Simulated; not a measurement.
# C2H8N2: one molecule under many settings

Aim: run C2H8N2 under a spread of inputs, and see what each costs and gives.

Program: an electronic-structure code, Gaussian basis. Level of theory: the settings change from run to run. These are calculated values, not measurements.

**1. The molecule**

The structure was relaxed beforehand with PBE0-D4 in a triple-zeta def2 set.

SMILES `CCNN`, 12 atoms, charge 0, spin multiplicity 1.

Atoms are counted from 1 here; the program's logs count them from 0.

Bond lengths: C1–C2 1.521 Å, C1–H5 1.092 Å, C1–H6 1.093 Å, C1–H7 1.095 Å, C2–N3 1.450 Å, C2–H8 1.093 Å, C2–H9 1.095 Å, N3–N4 1.412 Å, N3–H10 1.016 Å, N4–H11 1.015 Å, N4–H12 1.010 Å. Angles: C2–C1–H5 110.9°, C2–C1–H6 111.0°, C2–C1–H7 111.1°, H5–C1–H6 107.6°, H5–C1–H7 108.4°, H6–C1–H7 107.6°, C1–C2–N3 115.6°, C1–C2–H8 109.9°, C1–C2–H9 110.0°, N3–C2–H8 107.1°, N3–C2–H9 106.8°, H8–C2–H9 107.2°, C2–N3–N4 111.5°, C2–N3–H10 109.7°, N4–N3–H10 111.5°, N3–N4–H11 112.9°, N3–N4–H12 108.5°, H11–N4–H12 108.5°.

**2. B97M-V/6-31++G****

Set apart from the defaults: a grid of angular degree 47, finite nuclei.

in.yaml

```yaml
crystal:
  periodic: [false, false, false]
  atoms:
    - {symbol: C, position_ang: [-0.838411, 1.095500, -0.159737]}
    - {symbol: C, position_ang: [-0.094687, 0.248416, 0.861840]}
    - {symbol: N, position_ang: [0.948046, -0.605562, 0.327930]}
    - {symbol: N, position_ang: [0.427208, -1.554571, -0.578718]}
    - {symbol: H, position_ang: [-1.346365, 0.465346, -0.893476]}
    - {symbol: H, position_ang: [-1.597178, 1.715828, 0.324308]}
    - {symbol: H, position_ang: [-0.153655, 1.763758, -0.692160]}
    - {symbol: H, position_ang: [-0.799220, -0.398227, 1.391545]}
    - {symbol: H, position_ang: [0.377855, 0.893431, 1.610303]}
    - {symbol: H, position_ang: [1.669829, -0.035296, -0.103483]}
    - {symbol: H, position_ang: [0.392533, -1.211835, -1.533911]}
    - {symbol: H, position_ang: [1.014054, -2.376788, -0.554452]}
basis:
  gaussian: {orbitals: "6-31++G**", final_grid: {core_spheres: 20, valence_spheres: 16, degree: 47}, nuclear_model: gaussian}
hamiltonian: {xc: {name: B97M-V}}
output: {forces: true}
```

The run is started by

```
dft run in.yaml --threads 4 --pin off --events-out ev --progress --plain --max-ram 10444MiB
```

Log, cut to the lines that bear on the results:

```text
Functional definition: B97M-V
  name "B97M-V"
  cite "Mardirossian & Head-Gordon, J. Chem. Phys. 142, 074111 (2015) doi:10.1063/1.4907719"
  cite "Becke, J. Chem. Phys. 107, 8554 (1997) doi:10.1063/1.475007"
  cite "Vydrov & Van Voorhis, J. Chem. Phys. 133, 244103 (2010) doi:10.1063/1.3521275"
  # Of w^i u^j: cxij and so on, Table III.
[...]
  gx(w, u) = cx00 + cx01*u + cx02*u^2 + (cx10 + cx11*u)*w
  gss(w, u) = css00 + css02*u^2 + css10*w + (css32*w^3 + css42*w^4)*u^2
  gos(w, u) = cos00 + cos01*u + cos03*u^3 + cos10*w + cos32*w^3*u^2
[...]
      + integral(e_c_pw_mod_opposite_spin*gos(b97_w_opposite, b97_u_opposite)) + vv10(b, c)
1292 factors; their error is unknown
[...]
mean field -5183.38878124 eV, -190.4860242836 hartree, gradient 4.0e-5 eV, S^2 0.000000; 0 other end points of the search recorded, 0 dependent functions left out
[...]
reference -5183.38891518 eV, -190.4860292056 hartree; 17, 17 occupied and 107, 107 virtual orbitals, 1292 factors
Total energy: -5183.38891518 eV, -190.4860292056 hartree
Atom 0 at    -0.838411     1.095500    -0.159737 Å, force    -0.036638     0.018364    -0.019141 eV/Å
Atom 1 at    -0.094687     0.248416     0.861840 Å, force    -0.143855     0.051399     0.043316 eV/Å
Atom 2 at     0.948046    -0.605562     0.327930 Å, force     0.352294     0.051896     0.246867 eV/Å
Atom 3 at     0.427208    -1.554571    -0.578718 Å, force    -0.279291    -0.192866    -0.173163 eV/Å
Atom 4 at    -1.346365     0.465346    -0.893476 Å, force     0.025018     0.047680     0.032214 eV/Å
Atom 5 at    -1.597178     1.715828     0.324308 Å, force     0.038327    -0.031649    -0.047823 eV/Å
Atom 6 at    -0.153655     1.763758    -0.692160 Å, force    -0.038038    -0.030544     0.015142 eV/Å
Atom 7 at    -0.799220    -0.398227     1.391545 Å, force     0.046902     0.022650    -0.032154 eV/Å
Atom 8 at     0.377855     0.893431     1.610303 Å, force     0.002543    -0.055788    -0.049587 eV/Å
Atom 9 at     1.669829    -0.035296    -0.103483 Å, force    -0.019779     0.037952    -0.012492 eV/Å
Atom 10 at     0.392533    -1.211835    -1.533911 Å, force     0.035310    -0.019419     0.003909 eV/Å
Atom 11 at     1.014054    -2.376788    -0.554452 Å, force     0.017206     0.100324    -0.007089 eV/Å
Dipole moment:     0.159285     0.171155    -0.279144 e Å
```

Wall time 2 s (4 threads of AMD EPYC 9R45, shared host).

Largest force 0.433 eV/Å, dipole 1.75 D.

**3. rPW86-PBE/ANO-RCC-VTZP**

Set apart from the defaults: atoms shaken by 0.15 Å, density fitting with def2-universal-jkfit.

in.yaml

```yaml
crystal:
  periodic: [false, false, false]
  atoms:
    - {symbol: C, position_ang: [-1.077342, 0.776867, -0.162835]}
    - {symbol: C, position_ang: [0.127726, 0.282837, 0.794656]}
    - {symbol: N, position_ang: [1.095922, -0.789420, 0.347468]}
    - {symbol: N, position_ang: [0.538272, -1.490385, -0.744897]}
    - {symbol: H, position_ang: [-1.460027, 0.499941, -0.923194]}
    - {symbol: H, position_ang: [-1.823282, 1.883791, 0.211831]}
    - {symbol: H, position_ang: [-0.354586, 1.890971, -0.580172]}
    - {symbol: H, position_ang: [-0.763194, -0.745283, 1.519871]}
    - {symbol: H, position_ang: [0.478555, 0.996993, 1.666627]}
    - {symbol: H, position_ang: [1.569661, -0.238047, -0.014920]}
    - {symbol: H, position_ang: [0.261059, -1.394297, -1.549283]}
    - {symbol: H, position_ang: [1.107013, -2.637639, -0.418289]}
basis:
  gaussian: {orbitals: ANO-RCC-VTZP, fitting: {mean_field: def2-universal-jkfit}}
hamiltonian: {xc: {name: rPW86-PBE}}
output: {forces: true}
```

Launched as before.

Log, cut to the lines that bear on the results:

```text
Functional definition: rPW86-PBE
  name "rPW86-PBE"
  cite "Murray, Lee & Langreth, J. Chem. Theory Comput. 5, 2754 (2009) doi:10.1021/ct900365q"
  cite "Perdew, Burke & Ernzerhof, Phys. Rev. Lett. 77, 3865 (1996) doi:10.1103/PhysRevLett.77.3865"
  parent pbe
[...]
448 factors; integrals over basis functions are off by at most 6.0e-1 eV
[...]
mean field -5189.53655666 eV, -190.7119508630 hartree, gradient 3.3e-5 eV, S^2 0.000000; 0 other end points of the search recorded, 0 dependent functions left out
[...]
reference -5189.53673847 eV, -190.7119575443 hartree; 17, 17 occupied and 215, 215 virtual orbitals, 448 factors
Total energy: -5189.53673847 eV, -190.7119575443 hartree
Relativity: scalar
Atom 0 at    -1.077342     0.776867    -0.162835 Å, force     7.766371    12.181557    10.368319 eV/Å
Atom 1 at     0.127726     0.282837     0.794656 Å, force    -6.203585    -3.889083     3.885703 eV/Å
Atom 2 at     1.095922    -0.789420     0.347468 Å, force   -10.783699    -6.488359     5.534906 eV/Å
Atom 3 at     0.538272    -1.490385    -0.744897 Å, force     5.815152    -9.325417    13.817312 eV/Å
Atom 4 at    -1.460027     0.499941    -0.923194 Å, force    -4.551730    -4.742001    -9.484454 eV/Å
Atom 5 at    -1.823282     1.883791     0.211831 Å, force     1.664627    -3.905156    -0.045884 eV/Å
Atom 6 at    -0.354586     1.890971    -0.580172 Å, force    -1.454307    -2.606729    -0.194326 eV/Å
Atom 7 at    -0.763194    -0.745283     1.519871 Å, force     1.938455     2.577367    -0.899942 eV/Å
Atom 8 at     0.478555     0.996993     1.666627 Å, force    -0.512896    -1.339254    -2.148968 eV/Å
Atom 9 at     1.569661    -0.238047    -0.014920 Å, force    12.184827    11.029828    -7.685181 eV/Å
Atom 10 at     0.261059    -1.394297    -1.549283 Å, force    -3.072417     2.485384   -10.747746 eV/Å
Atom 11 at     1.107013    -2.637639    -0.418289 Å, force    -2.790798     4.021864    -2.399740 eV/Å
Dipole moment:     0.154819     0.177913    -0.288731 e Å
```

Wall time 3.2 s (4 threads of AMD EPYC 9R45, shared host).

Largest force 18.144 eV/Å, dipole 1.79 D.

**4. wB97X/cc-pVDZ**

This run has a grid of angular degree 47.

in.yaml

```yaml
crystal:
  periodic: [false, false, false]
  atoms:
    - {symbol: C, position_ang: [-0.838411, 1.095500, -0.159737]}
    - {symbol: C, position_ang: [-0.094687, 0.248416, 0.861840]}
    - {symbol: N, position_ang: [0.948046, -0.605562, 0.327930]}
    - {symbol: N, position_ang: [0.427208, -1.554571, -0.578718]}
    - {symbol: H, position_ang: [-1.346365, 0.465346, -0.893476]}
    - {symbol: H, position_ang: [-1.597178, 1.715828, 0.324308]}
    - {symbol: H, position_ang: [-0.153655, 1.763758, -0.692160]}
    - {symbol: H, position_ang: [-0.799220, -0.398227, 1.391545]}
    - {symbol: H, position_ang: [0.377855, 0.893431, 1.610303]}
    - {symbol: H, position_ang: [1.669829, -0.035296, -0.103483]}
    - {symbol: H, position_ang: [0.392533, -1.211835, -1.533911]}
    - {symbol: H, position_ang: [1.014054, -2.376788, -0.554452]}
basis:
  gaussian: {orbitals: cc-pVDZ, final_grid: {core_spheres: 20, valence_spheres: 16, degree: 47}}
hamiltonian: {xc: {name: wB97X}}
output: {forces: true}
```

The command is unchanged.

Log, cut to the lines that bear on the results:

```text
Functional definition: wB97X
  name "wB97X"
  cite "Chai & Head-Gordon, J. Chem. Phys. 128, 084106 (2008) doi:10.1063/1.2834918"
  cite "Becke, J. Chem. Phys. 107, 8554 (1997) doi:10.1063/1.475007"
[...]
  # The coefficients of nought are those of the uniform gas.
[...]
      + exact_x_lr(omega)
[...]
      + integral(e_c_pw_opposite_spin*poly(b97_u_opposite, 1, cos1, cos2, cos3, cos4))
879 factors; integrals over basis functions are off by at most 1.4e-3 eV
298 factors; integrals over basis functions are off by at most 4.8e-6 eV
[...]
mean field -5182.32455416 eV, -190.4469146596 hartree, gradient 2.7e-5 eV, S^2 0.000000; 0 other end points of the search recorded, 0 dependent functions left out
[...]
reference -5182.32452710 eV, -190.4469136652 hartree; 17, 17 occupied and 79, 79 virtual orbitals, 879 factors
Total energy: -5182.32452710 eV, -190.4469136652 hartree
[...]
Atom 2 at     0.948046    -0.605562     0.327930 Å, force     0.014341    -0.287780     0.090107 eV/Å
Atom 3 at     0.427208    -1.554571    -0.578718 Å, force    -0.345375     0.103570     0.318674 eV/Å
Atom 4 at    -1.346365     0.465346    -0.893476 Å, force    -0.129736    -0.194509    -0.212634 eV/Å
Atom 5 at    -1.597178     1.715828     0.324308 Å, force    -0.204877     0.169611     0.120711 eV/Å
Atom 6 at    -0.153655     1.763758    -0.692160 Å, force     0.186123     0.182054    -0.153582 eV/Å
Atom 7 at    -0.799220    -0.398227     1.391545 Å, force    -0.190007    -0.175107     0.143395 eV/Å
Atom 8 at     0.377855     0.893431     1.610303 Å, force     0.111507     0.168873     0.203098 eV/Å
Atom 9 at     1.669829    -0.035296    -0.103483 Å, force     0.167779     0.185493    -0.136538 eV/Å
Atom 10 at     0.392533    -1.211835    -1.533911 Å, force     0.083822     0.079173    -0.276705 eV/Å
Atom 11 at     1.014054    -2.376788    -0.554452 Å, force     0.197776    -0.201812    -0.055651 eV/Å
Dipole moment:     0.177107     0.135943    -0.280746 e Å
```

Run time: 1.1 s. Hardware: 4 threads of AMD EPYC 9R45, shared host.

Largest force 0.481 eV/Å, dipole 1.72 D.

**5. B2GP-PLYP/STO-3G**

This run has charge +1, multiplicity 2, coordinates scaled by 1.12.

in.yaml

```yaml
crystal:
  periodic: [false, false, false]
  atoms:
    - {symbol: C, position_ang: [-0.939020, 1.226960, -0.178905]}
    - {symbol: C, position_ang: [-0.106050, 0.278226, 0.965260]}
    - {symbol: N, position_ang: [1.061811, -0.678229, 0.367282]}
    - {symbol: N, position_ang: [0.478473, -1.741120, -0.648164]}
    - {symbol: H, position_ang: [-1.507928, 0.521188, -1.000693]}
    - {symbol: H, position_ang: [-1.788840, 1.921727, 0.363225]}
    - {symbol: H, position_ang: [-0.172093, 1.975409, -0.775219]}
    - {symbol: H, position_ang: [-0.895127, -0.446014, 1.558530]}
    - {symbol: H, position_ang: [0.423198, 1.000643, 1.803540]}
    - {symbol: H, position_ang: [1.870209, -0.039531, -0.115901]}
    - {symbol: H, position_ang: [0.439637, -1.357255, -1.717981]}
    - {symbol: H, position_ang: [1.135740, -2.662003, -0.620986]}
basis:
  gaussian: {orbitals: STO-3G}
total_charge: 1
magnetization: {spin_polarized: true, initial_magnetization: 1}
hamiltonian: {xc: {name: B2GP-PLYP}}
output: {forces: true}
```

Same command.

Log, cut to the lines that bear on the results:

```text
Functional definition: B2GP-PLYP
  name "B2GP-PLYP"
  cite "Karton, Tarnopolsky, Lamère, Schatz & Martin, J. Phys. Chem. A 112, 12868 (2008) doi:10.1021/jp801805p"
  cite "Becke, Phys. Rev. A 38, 3098 (1988) doi:10.1103/PhysRevA.38.3098"
  cite "Lee, Yang & Parr, Phys. Rev. B 37, 785 (1988) doi:10.1103/PhysRevB.37.785"
[...]
389 factors; integrals over basis functions are off by at most 4.3e-5 eV
[...]
mean field -5095.24598544 eV, -187.2468362833 hartree, gradient 5.0e-6 eV, S^2 0.759690; 0 other end points of the search recorded, 0 dependent functions left out
4 core orbitals not correlated: weight in the atoms' cores, before any rotation towards them, 1.000 or more for the frozen orbitals, at most 0.000 for the correlated occupied ones
reference -5095.24608754 eV, -187.2468400353 hartree; 13, 12 occupied and 11, 12 virtual orbitals, 389 factors
[...]
Atom 2 at     1.061811    -0.678229     0.367282 Å, force    -1.553550     2.320941    -4.351031 eV/Å
Atom 3 at     0.478473    -1.741120    -0.648164 Å, force     0.155618    -1.256554     0.135651 eV/Å
Atom 4 at    -1.507928     0.521188    -1.000693 Å, force     1.826075     1.981774     2.629660 eV/Å
Atom 5 at    -1.788840     1.921727     0.363225 Å, force     2.791016    -2.366224    -1.097634 eV/Å
Atom 6 at    -0.172093     1.975409    -0.775219 Å, force    -2.219034    -2.385609     1.953133 eV/Å
Atom 7 at    -0.895127    -0.446014     1.558530 Å, force     2.375443     1.863095    -1.943768 eV/Å
Atom 8 at     0.423198     1.000643     1.803540 Å, force    -1.230863    -2.160725    -2.598538 eV/Å
Atom 9 at     1.870209    -0.039531    -0.115901 Å, force    -0.956350    -1.263962     1.373539 eV/Å
Atom 10 at     0.439637    -1.357255    -1.717981 Å, force     1.330720    -0.205697     2.706271 eV/Å
Atom 11 at     1.135740    -2.662003    -0.620986 Å, force    -1.035511     2.528762    -0.020238 eV/Å
Dipole moment:     0.649669    -0.093123    -0.216268 e Å
```

It took 0.85 s on 4 threads of AMD EPYC 9R45, shared host.

Largest force 5.170 eV/Å, ⟨S²⟩ 0.760.

(Continued in part 2 of 2.)
